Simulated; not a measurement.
# C₂H₇N: geometry at several levels, part 2 of 2

The task, for C₂H₇N: geometry at several levels.

Gaussian bases. The steps go on from the part before.

**6. Relaxation, PBE-D4/def2-SVP**

Contents of input.yaml:

```yaml
crystal:
  periodic: [false, false, false]
  atoms:
    - { symbol: C, position_ang: [1.21277258, 0.44643948, 0.03310668] }
    - { symbol: C, position_ang: [0.06354298, -0.5517375, -0.08554327] }
    - { symbol: "N", position_ang: [-1.22638309, 0.13180072, -0.00765548] }
    - { symbol: H, position_ang: [2.19740062, -0.05067702, -0.08319155] }
    - { symbol: H, position_ang: [1.11894372, 1.23836346, -0.73750066] }
    - { symbol: H, position_ang: [1.20825943, 0.94433184, 1.02705228] }
    - { symbol: H, position_ang: [0.21243682, -1.36398789, 0.67572553] }
    - { symbol: H, position_ang: [0.12262391, -1.05734975, -1.07518876] }
    - { symbol: H, position_ang: [-1.99315781, -0.54628046, -0.10203603] }
    - { symbol: H, position_ang: [-1.33899915, 0.54601711, 0.92809127] }
basis:
  gaussian: { orbitals: def2-SVP }
hamiltonian:
  xc: pbe
  dispersion: d4
relax:
  f_tol: 0.002
  max_steps: 150
```

On the command line:

```
dft run input.yaml --threads 2 --pin off --max-ram 5120MiB --backend cpu --events-out ev --progress --plain --runs-dir out
```

Output, cut to the lines that bear on the results:

```text
Warning: RAYON_NUM_THREADS=2 ignored (pool sized by the plan → 2); use --threads N
[...]
Functional definition: PBE
[...]
894 factors; their error is unknown
[...]
mean field -3670.34725120 eV, -134.8827736308 hartree, gradient 1.4e-5 eV, S^2 0.000000; 0 other end points of the search recorded, 0 dependent functions left out
[...]
reference -3670.34728058 eV, -134.8827747104 hartree; 13, 13 occupied and 64, 64 virtual orbitals, 894 factors
relax step   1: F+E_penalty+E_count = -3670.46859679 eV  Δ(F+E_penalty+E_count) = +0.000e0 eV  max|allowed force component| = 3.000e-2 eV/Å  Δτ_max = 0.0000 Å  (26 SCF iters, accepted)
[...]
relax step   4: F+E_penalty+E_count = -3670.46868906 eV  Δ(F+E_penalty+E_count) = -3.492e-6 eV  max|allowed force component| = 2.069e-3 eV/Å  Δτ_max = 0.0014 Å  (20 SCF iters, accepted)
[...]
Total energy: -3670.46871869 eV, -134.8872374787 hartree
Atom 0 at     1.212897     0.446692     0.032602 Å, force     0.000170     0.000214    -0.000110 eV/Å
Atom 1 at     0.064110    -0.551144    -0.085557 Å, force    -0.000064    -0.000339    -0.000272 eV/Å
Atom 2 at    -1.225893     0.134175    -0.007440 Å, force    -0.000581     0.000034     0.000843 eV/Å
Atom 3 at     2.196666    -0.051653    -0.081641 Å, force    -0.000129    -0.000047     0.000003 eV/Å
Atom 4 at     1.121058     1.236888    -0.739503 Å, force     0.000033     0.000041     0.000030 eV/Å
Atom 5 at     1.207459     0.946450     1.025140 Å, force    -0.000008     0.000004    -0.000027 eV/Å
Atom 6 at     0.211188    -1.362624     0.676054 Å, force     0.000243    -0.000183     0.000042 eV/Å
Atom 7 at     0.121645    -1.056558    -1.074933 Å, force     0.000219    -0.000136     0.000067 eV/Å
Atom 8 at    -1.991356    -0.545378    -0.103755 Å, force     0.000261     0.000373    -0.000231 eV/Å
Atom 9 at    -1.340333     0.540072     0.931892 Å, force    -0.000145     0.000040    -0.000345 eV/Å
Dipole moment:    -0.044635    -0.176639     0.192296 e Å
```

Run time: 26 s. Hardware: 2 threads of AMD EPYC (Zen 3), shared host; peak memory 0.14 GiB.

Step by step:

| step | energy from step 1 (eV) | largest force component (eV/Å) |
| --- | --- | --- |
| 1 | 0.0000 | 0.0300 |
| 2 | -0.0001 | 0.0179 |
| 3 | -0.0001 | 0.0061 |
| 4 | -0.0001 | 0.0021 |
| 5 | -0.0001 | 0.0008 |

Step 1 is the start.

Before: Bond lengths: C1–C2 1.527 Å, C2–N3 1.462 Å, C1–H4 1.109 Å, C1–H5 1.109 Å, C1–H6 1.112 Å, C2–H7 1.123 Å, C2–H8 1.113 Å, N3–H9 1.028 Å, N3–H10 1.030 Å. Angles (14 of 15 angles, heavy atoms first): C1–C2–N3 110.8°, C1–C2–H7 108.7°, C1–C2–H8 109.0°, N3–C2–H7 114.8°, N3–C2–H8 107.9°, C2–C1–H4 111.5°, C2–C1–H5 110.4°, C2–C1–H6 111.1°, C2–N3–H9 110.2°, C2–N3–H10 109.5°, H7–C2–H8 105.5°, H4–C1–H5 108.8°, H4–C1–H6 107.3°, H5–C1–H6 107.5°.

After: Bond lengths: C1–C2 1.526 Å, C2–N3 1.463 Å, C1–H4 1.109 Å, C1–H5 1.109 Å, C1–H6 1.111 Å, C2–H7 1.123 Å, C2–H8 1.112 Å, N3–H9 1.028 Å, N3–H10 1.030 Å. Angles (14 of 15 angles, heavy atoms first): C1–C2–N3 110.7°, C1–C2–H7 108.8°, C1–C2–H8 109.1°, N3–C2–H7 114.7°, N3–C2–H8 107.8°, C2–C1–H4 111.5°, C2–C1–H5 110.5°, C2–C1–H6 111.1°, C2–N3–H9 110.0°, C2–N3–H10 109.4°, H7–C2–H8 105.6°, H4–C1–H5 108.8°, H4–C1–H6 107.4°, H5–C1–H6 107.5°.

**7. Relaxation, PBE0-D4/def2-TZVPP**

This run stands in another session on the same molecule. It ended at:

```xyz
10

C     1.2033    0.4439    0.0346
C     0.0726   -0.5557   -0.0903
N    -1.2138    0.1193    0.0044
H     2.1738   -0.0446   -0.0700
H     1.1157    1.2172   -0.7302
H     1.1837    0.9351    1.0116
H     0.2087   -1.3516    0.6581
H     0.1230   -1.0397   -1.0700
H    -1.9745   -0.5406   -0.0886
H    -1.3150    0.5536    0.9133
```

**8. Relaxation, MP2/def2-TZVPP**

Contents of input.yaml:

```yaml
crystal:
  periodic: [false, false, false]
  atoms:
    - { symbol: C, position_ang: [1.20325093, 0.44391528, 0.03464276] }
    - { symbol: C, position_ang: [0.07256057, -0.55573567, -0.09032739] }
    - { symbol: "N", position_ang: [-1.21381484, 0.11926699, 0.00436529] }
    - { symbol: H, position_ang: [2.1738259, -0.04455221, -0.06999787] }
    - { symbol: H, position_ang: [1.11574356, 1.21718977, -0.73024851] }
    - { symbol: H, position_ang: [1.18370333, 0.93511265, 1.01163367] }
    - { symbol: H, position_ang: [0.20865884, -1.35158661, 0.65811776] }
    - { symbol: H, position_ang: [0.1230308, -1.03965193, -1.07000386] }
    - { symbol: H, position_ang: [-1.97452874, -0.54064753, -0.08863802] }
    - { symbol: H, position_ang: [-1.31499034, 0.55360925, 0.91331617] }
basis:
  gaussian: { orbitals: def2-TZVPP }
correlation:
  method: mp2
relax:
  f_tol: 0.002
  max_steps: 40
```

On the command line:

```
dft run input.yaml --threads 2 --pin off --max-ram 5120MiB --backend cpu --events-out ev --progress --plain --runs-dir out
```

Output, cut to the lines that bear on the results:

```text
Warning: RAYON_NUM_THREADS=2 ignored (pool sized by the plan → 2); use --threads N
[...]
[... 1 set-up line as earlier in the session ...]
[...]
1255 factors; integrals over basis functions are off by at most 3.2e-4 eV
[...]
mean field -3654.73462464 eV, -134.3090201875 hartree, gradient 2.3e-6 eV, S^2 0.000000; 0 other end points of the search recorded, 0 dependent functions left out
3 core orbitals not correlated: weight in the atoms' cores, before any rotation towards them, 1.000 or more for the frozen orbitals, at most 0.000 for the correlated occupied ones
reference -3654.73462464 eV, -134.3090201875 hartree; 10, 10 occupied and 178, 178 virtual orbitals, 1255 factors
second order -15.70129884 eV of doubles, -0.00000000 eV of singles
[...]
relax step   1: F+E_penalty+E_count = -3670.43592348 eV  Δ(F+E_penalty+E_count) = +0.000e0 eV  max|allowed force component| = 3.730e-1 eV/Å  Δτ_max = 0.0000 Å  (38 SCF iters, accepted)
[...]
Atom 0 at     1.202561     0.444176     0.035848 Å, force     0.000884     0.000657     0.001672 eV/Å
Atom 1 at     0.075598    -0.562931    -0.095641 Å, force     0.000101    -0.001216    -0.000112 eV/Å
Atom 2 at    -1.212668     0.125510    -0.003237 Å, force    -0.000769    -0.000011    -0.000589 eV/Å
Atom 3 at     2.173208    -0.038311    -0.063425 Å, force    -0.000081     0.000319     0.000188 eV/Å
Atom 4 at     1.110008     1.212850    -0.728124 Å, force     0.000278    -0.000359    -0.000320 eV/Å
Atom 5 at     1.169049     0.930514     1.010992 Å, force    -0.000043    -0.000041    -0.000903 eV/Å
Atom 6 at     0.204602    -1.351913     0.653395 Å, force     0.000970    -0.000547     0.000007 eV/Å
Atom 7 at     0.125964    -1.040881    -1.073522 Å, force    -0.001317     0.000873     0.000095 eV/Å
Atom 8 at    -1.972352    -0.539196    -0.072144 Å, force     0.000092     0.000072     0.000087 eV/Å
Atom 9 at    -1.298530     0.557103     0.908720 Å, force    -0.000115     0.000254    -0.000125 eV/Å
Dipole moment:     0.004750    -0.191532     0.196023 e Å
Checks for a lower state left out: cluster_reference
```

It took 3 min on 2 threads of AMD EPYC (Zen 3), shared host; peak memory 0.57 GiB.

Relaxation path:

| step | energy from step 1 (eV) | largest force component (eV/Å) |
| --- | --- | --- |
| 1 | 0.0000 | 0.3730 |
| 2 | -0.0024 | 0.1432 |
| 3 | -0.0031 | 0.0221 |
| 4 | -0.0032 | 0.0180 |
| 5 | -0.0032 | 0.0070 |
| 6 | -0.0032 | 0.0017 |

Step 1 is the start.

Before: Bond lengths: C1–C2 1.514 Å, C2–N3 1.456 Å, C1–H4 1.092 Å, C1–H5 1.091 Å, C1–H6 1.094 Å, C2–H7 1.101 Å, C2–H8 1.094 Å, N3–H9 1.011 Å, N3–H10 1.012 Å. Angles (14 of 15 angles, heavy atoms first): C1–C2–N3 110.4°, C1–C2–H7 109.2°, C1–C2–H8 109.4°, N3–C2–H7 113.6°, N3–C2–H8 107.7°, C2–C1–H4 111.1°, C2–C1–H5 110.5°, C2–C1–H6 110.9°, C2–N3–H9 110.9°, C2–N3–H10 110.2°, H7–C2–H8 106.5°, H4–C1–H5 108.7°, H4–C1–H6 107.6°, H5–C1–H6 107.8°.

After: Bond lengths: C1–C2 1.517 Å, C2–N3 1.464 Å, C1–H4 1.088 Å, C1–H5 1.088 Å, C1–H6 1.090 Å, C2–H7 1.096 Å, C2–H8 1.090 Å, N3–H9 1.012 Å, N3–H10 1.013 Å. Angles (14 of 15 angles, heavy atoms first): C1–C2–N3 109.6°, C1–C2–H7 109.4°, C1–C2–H8 109.6°, N3–C2–H7 113.5°, N3–C2–H8 107.7°, C2–C1–H4 111.1°, C2–C1–H5 110.2°, C2–C1–H6 110.5°, C2–N3–H9 110.3°, C2–N3–H10 109.4°, H7–C2–H8 107.0°, H4–C1–H5 109.0°, H4–C1–H6 107.9°, H5–C1–H6 108.1°.

**9. The levels compared**

```
             level  C1–C2 (Å)  C2–N3 (Å)  rotational constants (MHz)  dipole (D)  CPU time
         HF/STO-3G     1.5406     1.4889       32363, 8739.3, 7682.8        1.56     8.3 s
         HF/6-31G*     1.5227     1.4558       33147, 8992.1, 7896.4        1.46      20 s
      LDA/def2-SVP     1.5086     1.4405       32539, 9102.7, 7977.3        1.25      19 s
   PBE-D4/def2-SVP     1.5262     1.4628       32340, 8861.4, 7790.1        1.27      24 s
PBE0-D4/def2-TZVPP     1.5144     1.4558       32946, 9034.7, 7922.5        1.25      97 s
    MP2/def2-TZVPP     1.5171     1.4636       32643, 9066.8, 7928.6        1.32   3.8 min
```

Constants are for the commonest isotopes at the equilibrium geometry; times are CPU times of the relaxations.

**10. Summary of results**

What follows sums up all 2 parts.

| quantity | value |
| --- | --- |
| C1–C2 at MP2/def2-TZVPP | 1.517 Å |
| C2–N3 at MP2/def2-TZVPP | 1.464 Å |

The C1–C2 distance spreads over 0.032 Å, from LDA/def2-SVP (shortest) to HF/STO-3G. A measured dipole moment of C2H7N is 1.22 D (NIST CCCBDB Release 22 (SRD 101), experimental dipoles); the calculated 1.32 D misses it by +7.9 %. That is MP2/def2-TZVPP.
